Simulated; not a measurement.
**AlBH₂ (singlet): correlated methods under varied settings at angle Al2–B1–H3 = 101.4°**

Aim: run AlBH₂ (singlet) at one geometry under a spread of methods and options, and see what each costs and gives.

The runs use an electronic-structure code, Gaussian basis; the settings change from run to run.

6 further runs of the same task are left out: 1 for a mislabelled method, 4 that didn't finish, 1 set aside as unsound or not needed.

## Step 1: The system

The geometry derives from a PBE0/def2-TZVP stationary point (not a proven minimum). One angle is set to the value named; bond lengths are kept.

4 atoms, charge 0, spin multiplicity 1.

Atoms are counted from 1 here; the program's logs count them from 0.

Bond lengths: B1–Al2 2.055 Å, B1–H3 1.197 Å, Al2–H4 1.595 Å. Angles: Al2–B1–H3 101.4°, B1–Al2–H4 128.5°.

## Step 2: CISD/STO-3G

The input, in.yaml:

```yaml
crystal:
  periodic: [false, false, false]
  atoms:
    - {symbol: B, position_ang: [0.000000, -0.710592, 1.279946]}
    - {symbol: Al, position_ang: [0.000000, 0.289182, -0.515378]}
    - {symbol: H, position_ang: [0.000000, 0.199575, 2.057644]}
    - {symbol: H, position_ang: [0.000000, -0.319000, -1.989977]}
basis:
  gaussian: {orbitals: STO-3G, point_charges: [{charge: -1.00, position_ang: [4.856, 0.204, 0.011]}]}
correlation: {active_space: {ras: {orbitals: [10, 0, 6], electrons: 20, max_holes: 2, max_particles: 2}, fixed_orbitals: true}}
accuracy: high
output: {forces: true}
```

Command:

```sh
dft run in.yaml --threads 1 --pin off --events-out ev --progress --plain --max-ram 2393MiB
```

The program printed:

```text
Functional definition: HF
  name "HF"
  cite "Fock, Z. Phys. 61, 126 (1930) doi:10.1007/BF01340294"
  parent pbe
  exchange = exact_x
  correlation = 0
266 factors; integrals over basis functions are off by at most 2.1e-8 eV
mean field evaluation 1: about -7191.3444 eV, gradient 1.3e1 eV
mean field evaluation 2: about -7191.3614 eV, gradient 1.3e1 eV
mean field evaluation 4: about -7192.3462 eV, gradient 1.1e0 eV
mean field evaluation 8: about -7192.3556 eV, gradient 1.9e-2 eV
mean field -7192.35556896 eV, -264.3141920057 hartree, gradient 1.1e-8 eV, S^2 0.000000; 0 other end points of the search recorded, 0 dependent functions left out
reference -7192.35556896 eV, -264.3141920057 hartree; 10, 10 occupied and 6, 6 virtual orbitals, 266 factors
state -7195.56538591 eV, -264.4321506028 hartree
the calculation of the forces begins
mean field evaluation 16: about -7192.3556 eV, gradient 1.1e-8 eV
Total energy: -7195.56538591 eV, -264.4321506028 hartree
Atom 0 at     0.000000    -0.710592     1.279946 Å, force    -0.089524     1.049011    -0.863434 eV/Å
Atom 1 at     0.000000     0.289182    -0.515378 Å, force     0.308417    -1.211290    -1.256361 eV/Å
Atom 2 at     0.000000     0.199575     2.057644 Å, force    -0.012317    -0.400892     1.011166 eV/Å
Atom 3 at     0.000000    -0.319000    -1.989977 Å, force    -0.095409     0.530612     1.131332 eV/Å
Dipole moment:     0.079371     0.376250    -0.148695 e Å
```

Run time: 0.51 s. Hardware: 1 thread of Intel Xeon Platinum 8259CL at 2.50GHz, shared host.

From the report: 5,071 determinants.

## Step 3: CASCI(8,5)/6-31G

The input, in.yaml:

```yaml
crystal:
  periodic: [false, false, false]
  atoms:
    - {symbol: B, position_ang: [0.000000, -0.710592, 1.279946]}
    - {symbol: Al, position_ang: [0.000000, 0.289182, -0.515378]}
    - {symbol: H, position_ang: [0.000000, 0.199575, 2.057644]}
    - {symbol: H, position_ang: [0.000000, -0.319000, -1.989977]}
basis:
  gaussian: {orbitals: 6-31G}
correlation: {active_space: {window: {electrons: 8, orbitals: 5}, fixed_orbitals: true}}
output: {forces: true}
```

Same command.

The program printed:

```text
Functional definition: HF
  name "HF"
  cite "Fock, Z. Phys. 61, 126 (1930) doi:10.1007/BF01340294"
  parent pbe
  exchange = exact_x
  correlation = 0
328 factors; integrals over basis functions are off by at most 2.5e-4 eV
mean field evaluation 1: about -7279.8227 eV, gradient 8.5e0 eV
mean field evaluation 2: about -7279.8231 eV, gradient 8.4e0 eV
mean field evaluation 4: about -7280.3700 eV, gradient 7.0e-1 eV
mean field evaluation 8: about -7280.3764 eV, gradient 3.3e-4 eV
mean field -7280.37641035 eV, -267.5488982639 hartree, gradient 2.3e-6 eV, S^2 0.000000; 0 other end points of the search recorded, 0 dependent functions left out
reference -7280.37641035 eV, -267.5488982639 hartree; 10, 10 occupied and 16, 16 virtual orbitals, 328 factors
state -7280.48160357 eV, -267.5527640435 hartree
the calculation of the forces begins
Total energy: -7280.48160357 eV, -267.5527640435 hartree
Atom 0 at     0.000000    -0.710592     1.279946 Å, force     0.000000     0.790720     0.761666 eV/Å
Atom 1 at     0.000000     0.289182    -0.515378 Å, force    -0.000000    -0.054990    -1.584109 eV/Å
Atom 2 at     0.000000     0.199575     2.057644 Å, force     0.000000    -0.757021     1.353830 eV/Å
Atom 3 at     0.000000    -0.319000    -1.989977 Å, force     0.000000     0.021291    -0.531386 eV/Å
Dipole moment:    -0.000000     0.221083    -0.012558 e Å
```

It took 0.42 s on 1 thread of Intel Xeon Platinum 8259CL at 2.50GHz, shared host.

From the report: 17 determinants; active occupations 2.00, 2.00, 2.00, 1.98, 0.03.

## Step 4: CISD/def2-mTZVP

Edit in.yaml of step 3 so:

```diff
@@ -8,4 +8,4 @@
 basis:
-  gaussian: {orbitals: 6-31G}
-correlation: {active_space: {window: {electrons: 8, orbitals: 5}, fixed_orbitals: true}}
+  gaussian: {orbitals: def2-mTZVP}
+correlation: {active_space: {ras: {orbitals: [4, 0, 37], electrons: 8, max_holes: 2, max_particles: 2}, fixed_orbitals: true}}
 output: {forces: true}
```

Launched as before.

The program printed:

```text
Functional definition: HF
  name "HF"
  cite "Fock, Z. Phys. 61, 126 (1930) doi:10.1007/BF01340294"
  parent pbe
  exchange = exact_x
  correlation = 0
439 factors; integrals over basis functions are off by at most 1.1e-3 eV
mean field evaluation 1: about -7280.8991 eV, gradient 1.1e1 eV
mean field evaluation 2: about -7280.8993 eV, gradient 1.1e1 eV
mean field evaluation 4: about -7281.6556 eV, gradient 1.6e0 eV
mean field evaluation 8: about -7281.6791 eV, gradient 3.3e-4 eV
mean field evaluation 16: about -7278.9848 eV, gradient 2.8e0 eV
mean field evaluation 32: about -7264.1877 eV, gradient 1.4e1 eV
mean field -7281.67913777 eV, -267.5967726136 hartree, gradient 3.7e-6 eV, S^2 0.000000; 3 other end points of the search recorded, 0 dependent functions left out
reference -7281.67913777 eV, -267.5967726136 hartree; 10, 10 occupied and 37, 37 virtual orbitals, 439 factors
state -7285.62432172 eV, -267.7417554497 hartree
the calculation of the forces begins
Total energy: -7285.62432172 eV, -267.7417554497 hartree
Atom 0 at     0.000000    -0.710592     1.279946 Å, force     0.000000     0.682301     0.302574 eV/Å
Atom 1 at     0.000000     0.289182    -0.515378 Å, force     0.000000    -0.288638    -1.045203 eV/Å
Atom 2 at     0.000000     0.199575     2.057644 Å, force    -0.000000    -0.497145     1.055491 eV/Å
Atom 3 at     0.000000    -0.319000    -1.989977 Å, force    -0.000000     0.103482    -0.312862 eV/Å
Dipole moment:     0.000000     0.298884    -0.095840 e Å
```

Run time: 2.4 s. Hardware: 1 thread of Intel Xeon Platinum 8259CL at 2.50GHz, shared host.

From the report: 18,233 determinants.

## Step 5: HF/6-31G

Edit in.yaml of step 4 so:

```diff
@@ -8,4 +8,6 @@
 basis:
-  gaussian: {orbitals: def2-mTZVP}
-correlation: {active_space: {ras: {orbitals: [4, 0, 37], electrons: 8, max_holes: 2, max_particles: 2}, fixed_orbitals: true}}
-output: {forces: true}
+  gaussian: {orbitals: 6-31G}
+magnetization: {spin_polarized: false}
+hamiltonian: {xc: hf}
+scf: {lower_state_search: light}
+output: {orbitals: {seedname: orbitals}}
```

The command is unchanged.

The program printed:

```text
Functional definition: HF
  name "HF"
  cite "Fock, Z. Phys. 61, 126 (1930) doi:10.1007/BF01340294"
  parent pbe
  exchange = exact_x
  correlation = 0
328 factors; integrals over basis functions are off by at most 2.5e-4 eV
mean field evaluation 1: about -7279.8227 eV, gradient 8.5e0 eV
mean field evaluation 2: about -7279.8231 eV, gradient 8.4e0 eV
mean field evaluation 4: about -7280.3700 eV, gradient 7.0e-1 eV
mean field evaluation 8: about -7280.3764 eV, gradient 3.3e-4 eV
mean field -7280.37641035 eV, -267.5488982639 hartree, gradient 2.0e-5 eV, S^2 0.000000; 0 other end points of the search recorded, 0 dependent functions left out
reference -7280.37641035 eV, -267.5488982639 hartree; 10, 10 occupied and 16, 16 virtual orbitals, 328 factors
Total energy: -7280.37641035 eV, -267.5488982639 hartree
```

It took 0.24 s on 1 thread of Intel Xeon Platinum 8259CL at 2.50GHz, shared host.

## Step 6: HF/6-31G

Edit in.yaml of step 5 so:

```diff
@@ -11,3 +11,2 @@
 hamiltonian: {xc: hf}
-scf: {lower_state_search: light}
-output: {orbitals: {seedname: orbitals}}
+output: {forces: true, orbitals: {seedname: orbitals}}
```

Launched as before.

The program printed:

```text
Functional definition: HF
  name "HF"
  cite "Fock, Z. Phys. 61, 126 (1930) doi:10.1007/BF01340294"
  parent pbe
  exchange = exact_x
  correlation = 0
328 factors; integrals over basis functions are off by at most 2.5e-4 eV
mean field evaluation 1: about -7279.8227 eV, gradient 8.5e0 eV
mean field evaluation 2: about -7279.8231 eV, gradient 8.4e0 eV
mean field evaluation 4: about -7280.3700 eV, gradient 7.0e-1 eV
mean field evaluation 8: about -7280.3764 eV, gradient 3.3e-4 eV
mean field -7280.37641035 eV, -267.5488982639 hartree, gradient 2.0e-5 eV, S^2 0.000000; 0 other end points of the search recorded, 0 dependent functions left out
the calculation of the forces begins
reference -7280.37641035 eV, -267.5488982639 hartree; 10, 10 occupied and 16, 16 virtual orbitals, 328 factors
Total energy: -7280.37641035 eV, -267.5488982639 hartree
Atom 0 at     0.000000    -0.710592     1.279946 Å, force    -0.000000     0.779136     0.795050 eV/Å
Atom 1 at     0.000000     0.289182    -0.515378 Å, force     0.000000    -0.057067    -1.629221 eV/Å
Atom 2 at     0.000000     0.199575     2.057644 Å, force     0.000000    -0.756566     1.356535 eV/Å
Atom 3 at     0.000000    -0.319000    -1.989977 Å, force     0.000000     0.034497    -0.522364 eV/Å
Dipole moment:    -0.000000     0.229634    -0.020166 e Å
```

It took 0.42 s on 1 thread of Intel Xeon Platinum 8259CL at 2.50GHz, shared host.

## Step 7: NEVPT2(2,8)/6-31G

Edit in.yaml of step 6 so:

```diff
@@ -9,4 +9,2 @@
   gaussian: {orbitals: 6-31G}
-magnetization: {spin_polarized: false}
-hamiltonian: {xc: hf}
-output: {forces: true, orbitals: {seedname: orbitals}}
+correlation: {method: sc_nevpt2, electrons: all, active_space: {window: {electrons: 2, orbitals: 8}}}
```

The command is unchanged.

The program printed:

```text
Functional definition: HF
  name "HF"
  cite "Fock, Z. Phys. 61, 126 (1930) doi:10.1007/BF01340294"
  parent pbe
  exchange = exact_x
  correlation = 0
328 factors; integrals over basis functions are off by at most 2.5e-4 eV
mean field evaluation 1: about -7279.8227 eV, gradient 8.5e0 eV
mean field evaluation 2: about -7279.8231 eV, gradient 8.4e0 eV
mean field evaluation 4: about -7280.3700 eV, gradient 7.0e-1 eV
mean field evaluation 8: about -7280.3764 eV, gradient 3.3e-4 eV
mean field -7280.37641035 eV, -267.5488982639 hartree, gradient 2.3e-6 eV, S^2 0.000000; 0 other end points of the search recorded, 0 dependent functions left out; unrestricted orbitals would lower it
reference -7280.37641035 eV, -267.5488982639 hartree; 10, 10 occupied and 16, 16 virtual orbitals, 328 factors
state -7281.68160666 eV, -267.5968633438 hartree
state -7281.68160666 eV, -267.5968633438 hartree; corrected -7283.44644482 eV, -267.6617199497 hartree
state -7281.68134003 eV, -267.5968535451 hartree
state -7281.68134003 eV, -267.5968535451 hartree; corrected -7283.43839655 eV, -267.6614241814 hartree
state -7281.68160666 eV, -267.5968633438 hartree; corrected -7283.44644482 eV, -267.6617199497 hartree
the orbitals are reached from a further start. From the first start the search ends at -7281.68129966 eV, -267.5968520618 hartree
Total energy: -7283.44644482 eV, -267.6617199497 hartree
```

It took 2.7 s on 1 thread of Intel Xeon Platinum 8259CL at 2.50GHz, shared host.

From the report: 40 determinants; active occupations 1.71, 0.27, 0.01, 0.00, 0.00, 0.00, 0.00, 0.00.

## Step 8: The runs in one table

Where basis and cores are those of an earlier FCI/6-31G run (-7284.0091 eV), and the state is the same kind, the miss against it is given.

```csv
level,correlated,functions,energy (eV),from FCI (meV),time
CISD/STO-3G (beside a point charge),all,16,-7195.5654,,0.51 s
"CASCI(8,5)/6-31G",,26,-7280.4816,3527.5,0.42 s
CISD/def2-mTZVP,outside noble gas,47,-7285.6243,,2.4 s
HF/6-31G,,26,-7280.3764,3632.7,0.24 s
HF/6-31G,,26,-7280.3764,3632.7,0.42 s
"NEVPT2(2,8)/6-31G",all,26,-7283.4464,,2.7 s
```

## Step 9: Summary of results

| quantity | value |
| --- | --- |
| runs | 6 |
| quickest | HF/6-31G, 0.24 s |
| slowest | NEVPT2(2,8)/6-31G, 2.7 s |

In words: Total energies in different bases, with other cores or another treatment of relativity can't be set against each other. NEVPT2(2,8)/6-31G took 11 times as long as HF/6-31G; the jobs differ in more than the method. Hartree-Fock, CASSCF and CASCI lack dynamic correlation by design.
